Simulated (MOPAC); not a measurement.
MOPAC input (PM6):

```
PM6 FORCE THERMO(298,298) PRECISE LET UHF MS=0.5 GEO-OK AUX(PRECISION=9) THREADS=1
C3H5

C     1.22500559 1   -0.00327846 1   -0.15788191 1
C    -0.05064743 1    0.41975959 1    0.17729867 1
H     1.42425377 1   -0.97351376 1   -0.57819355 1
H     2.09177067 1    0.61711081 1   -0.01617389 1
H    -0.17165765 1    1.42273963 1    0.60093787 1
C    -1.18095475 1   -0.36179090 1    0.00368311 1
H    -2.16415517 1   -0.01705857 1    0.26962269 1
H    -1.14320140 1   -1.35608897 1   -0.40578318 1
```

Output:

```
 *******************************************************************************
 **                                                                           **
 **                              MOPAC v23.2.5                                **
 **                                                                           **
 *******************************************************************************
 ** MOPAC's Digital Object Identifier: https://doi.org/10.5281/zenodo.6511958 **
 **                                                                           **
 ** Please cite the open-source release paper for use of this MOPAC version:  **
 ** J. E. Moussa and J. J. P. Stewart (2026)                                  **
 ** MOPAC: An open-source semiempirical molecular orbital program             **
 ** J. Open Source Softw., 11(119), 8025, https://doi.org/10.21105/joss.08025 **
 *******************************************************************************

                              PM6 CALCULATION RESULTS

 *******************************************************************************
 *  PM6        - The PM6 Hamiltonian to be used
 *  GEO-OK     - OVERRIDE INTERATOMIC DISTANCE AND OTHER SAFETY CHECKS
 *  UHF        - UNRESTRICTED HARTREE-FOCK CALCULATION
 *  MS=        - IN MECI, MAGNETIC COMPONENT OF SPIN =  0.5
 *  LET        - OVERRIDE SOME SAFETY CHECKS
 *  PRECISE    - TIGHTER CRITERIA TO BE USED
 *  FORCE      - FORCE CALCULATION SPECIFIED
 *  AUX        - OUTPUT AUXILIARY INFORMATION
 *  THERMO     - THERMODYNAMIC QUANTITIES TO BE CALCULATED
 *******************************************************************************
PM6 FORCE THERMO(298,298) PRECISE LET UHF MS=0.5 GEO-OK AUX(PRECISION=9) THREADS=1
 C3H5

   ATOM   CHEMICAL          X               Y               Z
  NUMBER   SYMBOL      (ANGSTROMS)     (ANGSTROMS)     (ANGSTROMS)

     1       C          1.22500559  *  -0.00327846  *  -0.15788191  *
     2       C         -0.05064743  *   0.41975959  *   0.17729867  *
     3       H          1.42425377  *  -0.97351376  *  -0.57819355  *
     4       H          2.09177067  *   0.61711081  *  -0.01617389  *
     5       H         -0.17165765  *   1.42273963  *   0.60093787  *
     6       C         -1.18095475  *  -0.36179090  *   0.00368311  *
     7       H         -2.16415517  *  -0.01705857  *   0.26962269  *
     8       H         -1.14320140  *  -1.35608897  *  -0.40578318  *

          CARTESIAN COORDINATES

    NO.       ATOM           X           Y           Z

     1         C          1.2250     -0.0033     -0.1579
     2         C         -0.0506      0.4198      0.1773
     3         H          1.4243     -0.9735     -0.5782
     4         H          2.0918      0.6171     -0.0162
     5         H         -0.1717      1.4227      0.6009
     6         C         -1.1810     -0.3618      0.0037
     7         H         -2.1642     -0.0171      0.2696
     8         H         -1.1432     -1.3561     -0.4058

 General Reference for PM6:
 "Optimization of Parameters for Semiempirical Methods V: Modification of NDDO Approximations
 and Application to 70 Elements", J. J. P. Stewart, J. Mol. Mod., 13, 1173-1213 (2007)
 URL: https://link.springer.com/article/10.1007/s00894-007-0233-4

           Empirical Formula: C3 H5  =     8 atoms
[...]
 EFFECTIVE MASS      9.2988         C 6 -- H 8         +10.5% ( 43.1%)     15.8%
 FORCE CONSTANT      2.5645         C 1 -- H 3         +10.5% ( 43.1%)     15.8%

 VIBRATION         14    5A1         ATOM PAIR     ENERGY CONTRIBUTION    RADIAL
 FREQUENCY          2722.92         C 2 -- H 5         +39.5% ( 64.5%)    100.0%
 TRANSITION DIPOLE   0.2718         C 1 -- H 3         +17.2% ( 42.5%)     98.6%
 TRAVEL (Ang.)       0.3155         C 6 -- H 8         +17.2% ( 42.5%)     98.6%
 REDUCED MASS        0.2487         C 1 -- H 4         +12.4% ( 36.1%)     98.3%
 EFFECTIVE MASS      1.4184         C 6 -- H 7         +12.4% ( 36.1%)     98.3%
 FORCE CONSTANT      1.0865

 VIBRATION         15    5B2         ATOM PAIR     ENERGY CONTRIBUTION    RADIAL
 FREQUENCY          2732.93         C 6 -- H 8         +26.5% ( 53.0%)     98.7%
 TRANSITION DIPOLE   0.3692         C 1 -- H 3         +26.5% ( 53.0%)     98.7%
 TRAVEL (Ang.)       0.3092         C 6 -- H 7         +23.0% ( 49.4%)     98.0%
 REDUCED MASS        0.2580         C 1 -- H 4         +23.0% ( 49.4%)     98.0%
 EFFECTIVE MASS      1.5145
 FORCE CONSTANT      1.1355

 VIBRATION         16    6A1         ATOM PAIR     ENERGY CONTRIBUTION    RADIAL
 FREQUENCY          2755.32         C 2 -- H 5         +55.3% ( 75.2%)    100.0%
 TRANSITION DIPOLE   0.8625         C 6 -- H 7         +14.5% ( 38.6%)     99.0%
 TRAVEL (Ang.)       0.2616         C 1 -- H 4         +14.5% ( 38.6%)     99.0%
 REDUCED MASS        0.3576         C 6 -- H 8          +7.0% ( 26.8%)     97.0%
 EFFECTIVE MASS      1.4795
 FORCE CONSTANT      1.5996

 VIBRATION         17    6B2         ATOM PAIR     ENERGY CONTRIBUTION    RADIAL
 FREQUENCY          2780.26         C 1 -- H 4         +26.8% ( 50.9%)     96.8%
 TRANSITION DIPOLE   0.9275         C 6 -- H 7         +26.8% ( 50.9%)     96.8%
 TRAVEL (Ang.)       0.3161         C 1 -- H 3         +23.0% ( 47.2%)     95.7%
 REDUCED MASS        0.2427         C 6 -- H 8         +23.0% ( 47.2%)     95.7%
 EFFECTIVE MASS      1.2132
 FORCE CONSTANT      1.1051

 VIBRATION         18    7A1         ATOM PAIR     ENERGY CONTRIBUTION    RADIAL
 FREQUENCY          2790.48         C 6 -- H 8         +25.8% ( 49.9%)     95.9%
 TRANSITION DIPOLE   0.3811         C 1 -- H 3         +25.8% ( 49.9%)     95.9%
 TRAVEL (Ang.)       0.3211         C 6 -- H 7         +23.0% ( 47.2%)     95.2%
 REDUCED MASS        0.2343         C 1 -- H 4         +23.0% ( 47.2%)     95.2%
 EFFECTIVE MASS      1.2751
 FORCE CONSTANT      1.0751

      SYMMETRY NUMBER FOR POINT-GROUP C2v =  2

          SYSTEM IS A GROUND STATE

 C3H5

          MOLECULE IS NOT LINEAR

          THERE ARE 18 GENUINE VIBRATIONS IN THIS SYSTEM
          THIS THERMODYNAMICS CALCULATION IS LIMITED TO
          MOLECULES WHICH HAVE NO INTERNAL ROTATIONS

                    CALCULATED THERMODYNAMIC PROPERTIES
                                          *
   TEMP. (K)   PARTITION FUNCTION   H.O.F.    ENTHALPY  HEAT CAPACITY ENTROPY
                                   KCAL/MOL   CAL/MOLE    CAL/K/MOL  CAL/K/MOL

 298.00  VIB.     0.1566D+01                   689.3394     7.0227     3.2040
         ROT.     0.6194D+04                   888.2803     2.9808    20.3317
         INT.     0.9697D+04                  1577.6197    10.0035    23.5357
         TRA.     0.2545D+27                  1480.4672     4.9680    37.0633
         TOT.                       31.262    3058.0868    14.9715    60.5990

   *: NOTE: HEATS OF FORMATION ARE RELATIVE TO THE
            ELEMENTS IN THEIR STANDARD STATE AT 298K
              (=  Standard Enthalpy of Formation).

            Hvib:  Zero-point energy is not included.
                   frequencies of less than zero cm-1 are not included.
            Hrot = (3/2)RT
            Htra = (3/2)RT + pV = (5/2)RT

            Heat capacity is Cp, not Cv

          For more information, see: HTTP://OpenMOPAC.net/Manual/thermochemistry.html

           FORCE CONSTANT IN CARTESIAN COORDINATES (Millidynes/A)

    ATOM   CHEMICAL       X               Y               Z
   NUMBER   SYMBOL  FORCE CONSTANT  FORCE CONSTANT  FORCE CONSTANT

      1       C        9.322112        6.637908        1.712004
      2       C        8.451181        8.657404        1.873230
      3       H        1.855254        3.100354        0.256100
      4       H        1.814340        3.133085        0.251764
      5       H        1.625904        3.459395        0.360835
      6       C        7.489831        8.470190        1.712004
      7       H        4.244228        0.703197        0.251764
      8       H        1.212268        3.743340        0.256100

 **********************
 *                    *
 * JOB ENDED NORMALLY *
 *                    *
 **********************

 == MOPAC DONE ==
```
